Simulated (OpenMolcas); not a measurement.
# A workflow on SO2 (sulfur dioxide)

We compute the energy (UHF/STO-3G), then a single-point energy (CASSCF(4,4)/STO-3G), then the energy (CASPT2(4,4)/STO-3G), then a single-point energy (SC-NEVPT2(4,4)/STO-3G), then a single-point energy (MRCI(4,4)/STO-3G) of SO2 (sulfur dioxide). 

The calculation is run with OpenMolcas 26.06.

4 further runs of the same task are left out: 4 that didn't finish.

**What is known from experiment.**

In its ground state SO$_2$ is a bent molecule with two equivalent, short S–O bonds of multiple-bond character, whose motions are a symmetric stretch $\nu_1$, a bend $\nu_2$ and an antisymmetric stretch $\nu_3$.

For the ground state, FTIR absorption of 1000 µL/L SO$_2$ in SF$_6$ at about atmospheric pressure has its characteristic peak at $1360$ cm$^{-1}$ [2]. The source calls this the symmetrical stretch [2], but the position is that of $\nu_3$; $\nu_1$ lies well below it. The monomer in its stable site in solid argon at 10 K has $\nu_3$ at $1355.0$ cm$^{-1}$ [3], and the small difference may come from the matrix.

Most of the values here are for the excited $\tilde{C}\,^1B_2$ state. Its 0–0 origin, from rotationally resolved UV spectra of earlier work, is $42573.450 \pm 0.004$ cm$^{-1}$ (uncertainties for this state are $2\sigma$) [1]. This origin includes the change in zero-point energy, which puts it roughly 700 cm$^{-1}$ below the difference between the potential minima. The same earlier work gives $\nu_2 = 377.483 \pm 0.004$ cm$^{-1}$, and a Coriolis-deperturbed fit based on earlier data gives $\nu_1 = 960.047 \pm 0.019$ cm$^{-1}$ [1].

IR-UV double resonance fluorescence in a supersonic jet places the $\nu_3$ fundamental at $212.576 \pm 0.006$ cm$^{-1}$ and the deperturbed levels $(0,0,3)$ and $(0,0,5)$ at $890.943 \pm 0.011$ and $1595.795 \pm 0.013$ cm$^{-1}$ [1]. The step from one to three quanta is thus 678 cm$^{-1}$, more than three times the fundamental, so no harmonic ladder describes this mode. Combination levels include $(0,1,1)$ at $582.196 \pm 0.010$ cm$^{-1}$, also deperturbed, and $(1,0,1)$ at $1261.311 \pm 0.007$ cm$^{-1}$ [1].

The effective rotational constants of the $\tilde{C}$ zero-point level, again from earlier work, are $A = 1.15050 \pm 0.00009$, $B = 0.34751 \pm 0.00005$ and $C = 0.26537 \pm 0.00004$ cm$^{-1}$ [1]. With one quantum of $\nu_3$ they become $1.1474 \pm 0.0016$, $0.3444 \pm 0.0005$ and $0.2614 \pm 0.0004$ cm$^{-1}$ [1].

In the absorption band between 190 and 220 nm, trace SO$_2$ in SF$_6$ has a peak at $205.79$ nm, located from the common zero of first-derivative spectra taken with an excimer lamp [4]. It is a single vibronic feature and not a vertical excitation energy.

Double ionisation of an effusive jet by $40.81$ eV photons, followed by electron and ion coincidences, yields O$_2^+$ + S$^+$ with an onset at about $35.3$ eV and peak intensity at about $36.2$ eV [5]. The channel arises from dication states in the region of $^3B_1$, $^1B_1$ and $^1B_2$, and its onset is well above the thermodynamic threshold for ground-state products [5].

Sources

[1] "Observation of b$_2$ symmetry vibrational levels of the SO$_2$ $\tilde{\mbox{C}}$ $^1$B$_2$ state: Vibrational level staggering, Coriolis interactions, and rotation-vibration constants" (2016, arXiv:1604.06817)
[2] "Electrochemical and Infrared Absorption Spectroscopy Detection of SF6 Decomposition Products" (2017, doi:10.3390/s17112627)
[3] "Structure and IR Spectroscopic Properties of HNCO Complexes with SO2 Isolated in Solid Argon" (2021, doi:10.3390/molecules26216441)
[4] "Application of Excimer Lamp in Quantitative Detection of SF6 Decomposition Component SO2" (2021, doi:10.3390/s21248165)
[5] "Abiotic molecular oxygen production -- ionic pathway from sulphur dioxide" (2021, arXiv:2108.12672)

The runs below aren't set against these values.

**1. Starting point**

SO2 has 3 atoms, charge 0, and is taken as a singlet. SMILES: `O=S=O`. The O1–S2 distance was set to 2.510 Å, away from the relaxed value. At this shape a bond of the SMILES string is far longer than usual.

Bond lengths: S2–O3 1.434 Å. A long bond or contact: O1–S2 2.510 Å.

**2. A single-point energy at UHF/STO-3G (run 1)**

Input file input.xyz:

```xyz
3

O     -1.907981     0.823334    -0.948916
S      0.280030     0.371410     0.194090
O      0.690220    -1.001060     0.264960
```

Input file step1.inp:

```
* O2S Hartree-Fock

&GATEWAY
  BasLib
  $CurrDir
  Coord
  input.xyz
  Basis
  STO-3G
  Group
  NoSym

&SEWARD

&SCF
  UHF
  Scramble
  0.25
  PrOrbitals
  1 1
```

The basis set STO-3G is read from a file made from the Basis Set Exchange's data (not shown).

Command:

```sh
$ export MOLCAS_MEM=1860
$ pymolcas step1.inp > step1.log
```

The log of the run:

```text
--- Start Module: gateway ---
[...]
--- Stop Module: gateway /rc=_RC_ALL_IS_WELL_ ---
--- Start Module: seward ---
[...]
      Basis functions           19
--- Stop Module: seward /rc=_RC_ALL_IS_WELL_ ---
--- Start Module: scf ---
[...]
       Convergence after  56 Iterations
[...]
::    Total SCF energy                               -540.7454422482
[...]
      Total spin, S                                     0.9879898174
[...]
      Total electronic charge=   32.000000
      Total            charge=   -0.000000
[...]
      Dipole Moment (debye):
      Origin of the operator (angstrom)=   -0.1645    0.1412   -0.0740
                   X= -1.1883E-01               Y=  6.5614E-01               Z=  8.2638E-03           Total=  6.6687E-01
      Quadrupole Moment (debye*angstrom):
[...]
--- Stop Module: scf /rc=_RC_ALL_IS_WELL_ ---
[...]
```

It took 2.4 s on 1 thread of Arm Neoverse V2, shared host; peak memory 0.37 GiB.

**3. The energy at CASSCF(4,4)/STO-3G (run 2)**

input.xyz is that of step 2.

Input file step2.input:

```
>>> EXPORT MOLCAS_PRINT=2
&GATEWAY
BasLib = $CurrDir
Coord = input.xyz
Basis = STO-3G
Group = NoSym
&SEWARD
&RASSCF
FileOrb = $CurrDir/step1.UnaOrb
Spin = 1
Nactel = 4 0 0
Inactive = 14
Ras2 = 4
OrbListing = Nothing
OrbAppear = Compact
```

The basis set STO-3G is read from a file made from the Basis Set Exchange's data (not shown).

Command:

```sh
$ export MOLCAS_MEM=1860
$ pymolcas step2.input > step2.log
```

The log of the run:

```text
--- Start Module: gateway ---
[...]
--- Stop Module: gateway /rc=_RC_ALL_IS_WELL_ ---
--- Start Module: seward ---
[...]
      Basis functions           19
--- Stop Module: seward /rc=_RC_ALL_IS_WELL_ ---
--- Start Module: rasscf ---
[...]
      Number of active orbitals                  4
[...]
      Spin quantum number                      0.0
[...]
      Active orbitals                            4
[...]
      Number of CSFs                            20
[...]
      Number of root(s) required                 1
[...]
      Convergence after 12 iterations
[...]
      printout of CI-coefficients larger than  0.05 for root  1
      energy=    -540.748364
      conf/sym  1111     Coeff  Weight
             1  2200  -0.52748 0.27824
             6  2020   0.52747 0.27822
            10  udud   0.38186 0.14582
            14  0202   0.35293 0.12456
            15  uudd  -0.22046 0.04860
            20  0022  -0.35293 0.12456
      Natural orbitals and occupation numbers for root  1
      sym 1:   1.307341   1.000020   0.999980   0.692659
      ************************************************************************************************************************
      *                                                    Final results                                                     *
[...]
::    RASSCF root number  1 Total energy:   -540.74836425
[...]
      Total electronic charge=   32.000000
      Total            charge=   -0.000000
[...]
      Dipole Moment (debye):
      Origin of the operator (angstrom)=   -0.1645    0.1412   -0.0740
                   X= -1.1014E-01               Y=  6.6573E-01               Z=  1.4075E-02           Total=  6.7492E-01
      Quadrupole Moment (debye*angstrom):
[...]
--- Stop Module: rasscf /rc=_RC_ALL_IS_WELL_ ---
[...]
```

Wall time 1.5 s (1 thread of Arm Neoverse V2, shared host); peak memory 0.37 GiB.

**4. A single-point energy at CASPT2(4,4)/STO-3G (run 3)**

input.xyz is that of step 3.

Input file step3.input:

```
&GATEWAY
 BasLib
 $CurrDir
 Coord
 input.xyz
 Basis
 STO-3G
 Group
 NoSym

&SEWARD

&RASSCF
 FileOrb
 $CurrDir/step2.RasOrb
 Spin
 1
 Nactel
 4 0 0
 Inactive
 14
 Ras2
 4
 OrbListing
 Nothing
 OrbAppear
 Compact

&CASPT2
 Imaginary
 0.1
 Frozen
 7
```

The basis set STO-3G is read from a file made from the Basis Set Exchange's data (not shown).

Command:

```sh
$ export MOLCAS_MEM=1860
$ pymolcas step3.input > step3.log
```

The log of the run:

```text
--- Start Module: gateway ---

                                              &GATEWAY

                       available to each process: 1.9 GB of memory, 1 thread

 Basis Set     1 Label: O.STO-3G
 Basis set is read from library:.
 basistype.tbl is not found

 Basis Set     2 Label: S.STO-3G
 Basis set is read from library:.
 basistype.tbl is not found

 Basis Set     3 Label: O.STO-3G
 Basis set is read from library:.
 basistype.tbl is not found

++    Symmetry information:
      ---------------------

                    Character Table for C1

                             E
                    a        1  x, y, xy, Rz, z, xz, Ry, yz, Rx, I
--

++    Basis set information:
      ----------------------

      Basis set label: O.STO-3G.........

[... 116 lines left out ...]
      Nuclear repulsion energy =   84.18236501
[... 85 lines left out ...]
      Note: transformation to natural orbitals
[... 4 lines left out ...]
      conf/sym  1111     Coeff  Weight
[... 14 lines left out ...]
++    Final optimization conditions:
[... 16 lines left out ...]
::    RASSCF root number  1 Total energy:   -540.74836425
[... 42 lines left out ...]
      Natural orbitals for root   1 are written to the RASORB.1 file
[... 53 lines left out ...]
      Imaginary shift                            0.10
[... 11 lines left out ...]
++ CASPT2 computation for group   1

********************************************************************************
 Multi-State initialization phase begins for group   1
--------------------------------------------------------------------------------
********************************************************************************
 Compute H0 matrices for state    1
--------------------------------------------------------------------------------
--------------------------------------------------------------------------------
 H0 matrices have been computed.

********************************************************************************
  CASPT2 EQUATION SOLUTION
--------------------------------------------------------------------------------
 Invalid disk address                    -8
 I/O error in DaFile_checkarg
 Unit =                    45

--- Stop Module: caspt2 /rc=-6 ---

.########################.
.# Non-zero return code #.
.########################.

    Timing: Wall=1.24 User=0.92 System=0.27
```

It took 1.4 s on 1 thread of Arm Neoverse V2, shared host; peak memory 0.37 GiB.

The program stopped with an error.

**5. A single-point energy at SC-NEVPT2(4,4)/STO-3G (run 4)**

input.xyz is that of step 4.

Input file step4.inp:

```
* O2S NEVPT2
>>> EXPORT MOLCAS_PRINT=2

&GATEWAY
  BasLib=$CurrDir
  Coord=input.xyz
  Basis=STO-3G
  Group=NoSym

&SEWARD

&RASSCF
  FileOrb=$CurrDir/step2.RasOrb
  Spin=1
  Nactel=4 0 0
  Inactive=14
  Ras2=4
  OrbListing=Nothing
  OrbAppear=Compact

&CASPT2
  SC-NEVPT2
  Frozen=7
```

The basis set STO-3G is read from a file made from the Basis Set Exchange's data (not shown).

Command:

```sh
$ export MOLCAS_MEM=1860
$ pymolcas step4.inp > step4.log
```

The log of the run:

```text
--- Start Module: gateway ---
[...]
--- Stop Module: gateway /rc=_RC_ALL_IS_WELL_ ---
[...]
      Basis functions           19
[...]
--- Start Module: rasscf ---
[...]
      Number of active orbitals                  4
[...]
      Spin quantum number                      0.0
[...]
      Active orbitals                            4
[...]
      Number of CSFs                            20
[...]
      Number of root(s) required                 1
[...]
      Convergence after  4 iterations
[...]
      printout of CI-coefficients larger than  0.05 for root  1
      energy=    -540.748364
      conf/sym  1111     Coeff  Weight
             1  2200  -0.52748 0.27824
             6  2020   0.52747 0.27822
            10  udud   0.38186 0.14582
            14  0202   0.35293 0.12456
            15  uudd  -0.22046 0.04860
            20  0022  -0.35293 0.12456
      Natural orbitals and occupation numbers for root  1
      sym 1:   1.307342   1.000020   0.999980   0.692658
      ************************************************************************************************************************
      *                                                    Final results                                                     *
[...]
::    RASSCF root number  1 Total energy:   -540.74836425
[...]
      Total electronic charge=   32.000000
      Total            charge=   -0.000000
[...]
      Dipole Moment (debye):
      Origin of the operator (angstrom)=   -0.1645    0.1412   -0.0740
                   X= -1.1013E-01               Y=  6.6568E-01               Z=  1.4074E-02           Total=  6.7488E-01
      Quadrupole Moment (debye*angstrom):
[...]
--- Stop Module: rasscf /rc=_RC_ALL_IS_WELL_ ---
--- Start Module: caspt2 ---
[...]
 ###    WARNING: User changed nr of frozen orbitals.                         ###
 ###############################################################################
[...]
      E2 (Variational):          -0.0561040987
[...]
      E2 (Variational):          -0.0560737929
      Total energy:            -540.8044380392
[...]
      Reference weight:           0.97264
[...]
::    SC-NEVPT2 Root  1     Total energy:   -540.80443804
[...]
--- Stop Module: caspt2 /rc=_RC_ALL_IS_WELL_ ---
[...]
```

It took 1.4 s on 1 thread of Arm Neoverse V2, shared host; peak memory 0.37 GiB.

**6. The energy at MRCI(4,4)/STO-3G (run 5)**

input.xyz is that of step 5.

Input file step5.inp:

```
&GATEWAY
 BASLIB=$CurrDir
 COORD=input.xyz
 BASIS=STO-3G
 GROUP=NoSym

&SEWARD

&RASSCF
 FILEORB=$CurrDir/step2.RasOrb
 SPIN=1
 NACTEL=4 0 0
 INACTIVE=14
 RAS2=4
 ORBLISTING=Nothing
 ORBAPPEAR=Compact

&MOTRA
 LUMORB
 FROZEN=7

&GUGA
 ELECTRONS=18
 SPIN=1
 INACTIVE=7
 ACTIVE=4
 CIALL=1

&MRCI
 SDCI
```

The basis set STO-3G is read from a file made from the Basis Set Exchange's data (not shown).

Command:

```sh
$ export MOLCAS_MEM=1860
$ pymolcas step5.inp > step5.log
```

The log of the run:

```text
--- Start Module: gateway ---
[...]
--- Stop Module: gateway /rc=_RC_ALL_IS_WELL_ ---
[...]
      Basis functions           19
[...]
      Number of active orbitals                  4
[...]
      Spin quantum number                      0.0
[...]
      Active orbitals                            4
[...]
      Number of CSFs                            20
[...]
      Number of root(s) required                 1
[...]
      Convergence after  4 iterations
[...]
      printout of CI-coefficients larger than  0.05 for root  1
      energy=    -540.748364
      conf/sym  1111     Coeff  Weight
             1  2200  -0.52748 0.27824
             6  2020   0.52747 0.27822
            10  udud   0.38186 0.14582
            14  0202   0.35293 0.12456
            15  uudd  -0.22046 0.04860
            20  0022  -0.35293 0.12456
      Natural orbitals and occupation numbers for root  1
      sym 1:   1.307342   1.000020   0.999980   0.692658
      ************************************************************************************************************************
      *                                                    Final results                                                     *
[...]
::    RASSCF root number  1 Total energy:   -540.74836425
[...]
      Dipole Moment (debye):
      Origin of the operator (angstrom)=   -0.1645    0.1412   -0.0740
                   X= -1.1013E-01               Y=  6.6568E-01               Z=  1.4074E-02           Total=  6.7488E-01
      Quadrupole Moment (debye*angstrom):
[...]
      *** WARNING: Default frozen orbitals is overwritten by user input.
      *** Default values:   7
[...]
--- Start Module: guga ---
[...]
--- Stop Module: guga /rc=_RC_ALL_IS_WELL_ ---
--- Start Module: mrci ---
[...]
       (But an ACPF correction will be computed)
       USE THE DEFAULT ACPF G-VALUE GFAC=  0.11111111111111110
[...]
                      CI ENERGY:  -540.82785955
[...]
                ACPF CORRECTION:    -0.00731860
[...]
      Total electronic charge=   32.000000
      Total            charge=   -0.000000
[...]
     ACPF CORRECTION:     -0.00731860
[...]
  CI State   1     Total energy:   -540.82785955     QDav:     -0.00832928     QACPF:     -0.00731860
[...]
--- Stop Module: mrci /rc=_RC_ALL_IS_WELL_ ---
[...]
```

Wall time 2.6 s (1 thread of Arm Neoverse V2, shared host); peak memory 0.37 GiB.

**7. What came out**

```
                                                    quantity                value
                             run 1, UHF/STO-3G: total energy        -540.74544 Eh
                            run 1, UHF/STO-3G: dipole moment               0.67 D
                              run 1, UHF/STO-3G: HOMO energy             -7.41 eV
                              run 1, UHF/STO-3G: LUMO energy              6.63 eV
                            run 1, UHF/STO-3G: HOMO–LUMO gap             14.04 eV
                                     run 1, UHF/STO-3G: ⟨S²⟩                1.964
                     run 2, CASSCF(4,4)/STO-3G: total energy        -540.74836 Eh
   run 2, CASSCF(4,4)/STO-3G: dipole moment (CASSCF density)               0.67 D
                  run 4, SC-NEVPT2(4,4)/STO-3G: total energy        -540.80444 Eh
run 4, SC-NEVPT2(4,4)/STO-3G: dipole moment (CASSCF density)               0.67 D
                       run 5, MRCI(4,4)/STO-3G: total energy        -540.82786 Eh
     run 5, MRCI(4,4)/STO-3G: dipole moment (CASSCF density)               0.67 D
                                   run 3, CASPT2(4,4)/STO-3G  no result (crashed)
```

What this shows: ⟨S²⟩ (run 1, UHF/STO-3G) is 1.96 where a pure singlet has 0.00: the reference is spin-contaminated. The run (run 1, UHF/STO-3G) may have ended on a state above the lowest. Mulliken charges (run 1, UHF/STO-3G) run from -0.27 on O3 to +0.28 on S2; they depend strongly on the basis. 1 of the 5 runs did not end normally.
